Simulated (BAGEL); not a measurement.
# HF (SMILES F) at B3LYP/6-31G(d) (density fitting with qzvpp-jkfit, spherical functions)

What is the energy change on altering one bond length of HF at B3LYP/6-31G* (density fitting with qzvpp-jkfit, spherical functions)? 

The results are computed with BAGEL 1.2.2.

1 further run of the same task is left out (set aside as unsound or not needed). Runs told in other sessions of the task aren't counted.

**Experimental background.**

From NIST CCCBDB, for the gas: dipole moment 1.82 D.

The results are compared with them further down.

### Step 1. Starting point

HF has 2 atoms, charge 0, and is taken as a singlet. As SMILES, `F`. Geometry: relaxed at PBE0-D4/def2-TZVP.

Bond lengths: F1–H2 0.920 Å.

### Step 2. A single-point energy at B3LYP/6-31G(d) (density fitting with qzvpp-jkfit, spherical functions)

Contents of job.json:

```json
{ "bagel": [

{
  "title": "molecule",
  "basis": "6-31gs.json",
  "df_basis": "qzvpp-jkfit",
  "angstrom": "true",
  "geometry": [
    { "atom": "F", "xyz": [      -0.390000,       0.144600,      -0.196400 ] },
    { "atom": "H", "xyz": [       0.390000,      -0.144600,       0.196400 ] }
  ]
},

{ "title": "ks", "xc_func": "b3lyp" },

{ "title": "print", "file": "orbitals.molden", "orbitals": "true" }

]}
```

The basis set 6-31G* is read from a file made from the Basis Set Exchange's data (not shown).

Started as:

```
BAGEL_NUM_THREADS=1 BAGEL job.json > job.out
```

The program printed:

```text
* using 1 threads per process

  ===============================================================
  ===============================================================

  *** Geometry ***

  { "atom" : "F", "xyz" : [     -0.736993,      0.273254,     -0.371142 ] },
  { "atom" : "H", "xyz" : [      0.736993,     -0.273254,      0.371142 ] },

  Number of auxiliary basis functions:       95

  Since a DF basis is specified, we compute 2- and 3-index integrals:
    o Being stored without compression. Storage requirement is 0.000 GB

  Number of basis functions:       16
  Number of electrons      :       10

    * METHOD: MOLECULE                             0.01

  *** Kohn-Sham DFT ***

    * Removing 1427 points whose weight is below 1.00e-10
    * Grid points: 28385

  === Nuclear Repulsion ===
     5.1769523111

       - DIIS with orbital gradients will be used.

  === KS iteration (b3lyp / 6-31gs.json) ===
      0        -94.03002093          0.32370131           0.02
      1        -93.99448795          0.35869811           0.02
      2        -97.09261249          0.31569443           0.02
      3       -100.30768515          0.07749670           0.02
      4       -100.38582021          0.04115739           0.02
      5       -100.41538455          0.01165827           0.02
      6       -100.41795069          0.00112578           0.02
      7       -100.41797364          0.00007242           0.02
      8       -100.41797374          0.00000066           0.02
      9       -100.41797374          0.00000002           0.02
     10       -100.41797374          0.00000000           0.02
    * SCF iteration converged.

    * Permanent dipole moment:
           (   -0.615808,     0.228323,    -0.310115) a.u.

    * METHOD: KS                                   0.24

    * METHOD: PRINT                                0.00

  ===============================================================
```

Wall time 0.38 s (1 thread of Arm Neoverse V1, shared host).

### Step 3. The distorted shape at the same level

Contents of input.json:

```json
{ "bagel" : [

{
  "title" : "molecule",
  "basis" : "6-31gs.json",
  "df_basis" : "qzvpp-jkfit",
  "angstrom" : true,
  "geometry" : [
    { "atom" : "F", "xyz" : [   -0.507038,    0.187994,   -0.255339 ] },
    { "atom" : "H", "xyz" : [    0.390000,   -0.144600,    0.196400 ] }
  ]
},
{
  "title" : "ks",
  "xc_func" : "b3lyp"
},
{
  "title" : "print",
  "file" : "orbitals.molden",
  "orbitals" : true
}

]}
```

The basis set 6-31G* is read from a file made from the Basis Set Exchange's data (not shown).

Started as:

```
BAGEL_NUM_THREADS=1 BAGEL input.json > input.out
```

The program printed:

```text
* using 1 threads per process

  ===============================================================
  ===============================================================

  *** Geometry ***

  { "atom" : "F", "xyz" : [     -0.958163,      0.355257,     -0.482521 ] },
  { "atom" : "H", "xyz" : [      0.736993,     -0.273254,      0.371142 ] },

  Number of auxiliary basis functions:       95

  Since a DF basis is specified, we compute 2- and 3-index integrals:
    o Being stored without compression. Storage requirement is 0.000 GB

  Number of basis functions:       16
  Number of electrons      :       10

    * METHOD: MOLECULE                             0.01

  *** Kohn-Sham DFT ***

    * Removing 1253 points whose weight is below 1.00e-10
    * Grid points: 28559

  === Nuclear Repulsion ===
     4.5015073297

       - DIIS with orbital gradients will be used.

  === KS iteration (b3lyp / 6-31gs.json) ===
      0        -93.93644745          0.30877839           0.02
      1        -93.66320614          0.35495958           0.02
      2        -96.90303969          0.30617659           0.02
      3       -100.28084476          0.07850836           0.02
      4       -100.35854563          0.05021436           0.02
      5       -100.39837435          0.02092438           0.02
      6       -100.40634716          0.00368135           0.02
      7       -100.40659467          0.00026165           0.02
      8       -100.40659595          0.00000248           0.02
      9       -100.40659595          0.00000013           0.02
     10       -100.40659595          0.00000003           0.02
     11       -100.40659595          0.00000000           0.02
    * SCF iteration converged.

    * Permanent dipole moment:
           (   -0.666649,     0.247174,    -0.335716) a.u.

    * METHOD: KS                                   0.27

    * METHOD: PRINT                                0.00

  ===============================================================
```

Wall time 0.42 s (1 thread of Arm Neoverse V1, shared host).

### Step 4. Results

Level: B3LYP/6-31G* (density fitting with qzvpp-jkfit, spherical functions).

```
                                                         quantity          value
                                        first shape: total energy  -100.41797 Eh
                                       first shape: dipole moment         1.85 D
                                         first shape: HOMO energy      -10.24 eV
                                         first shape: LUMO energy        1.87 eV
                                       first shape: HOMO–LUMO gap       12.11 eV
                                    distorted shape: total energy  -100.40660 Eh
                                   distorted shape: dipole moment         2.00 D
                                     distorted shape: HOMO energy       -9.96 eV
                                     distorted shape: LUMO energy        0.47 eV
                                   distorted shape: HOMO–LUMO gap       10.43 eV
energy change with the F1–H2 bond stretched from 0.920 to 1.058 Å       0.310 eV
```

**Reading.** With the F1–H2 bond stretched from 0.920 to 1.058 Å the energy rises by 0.31 eV (29.9 kJ/mol). The first shape isn't relaxed at this level, so the change isn't measured from a minimum. Experiment gives 1.82 D for the dipole moment (NIST CCCBDB), so the computed value is 0.03 D (1.4 %) too high.
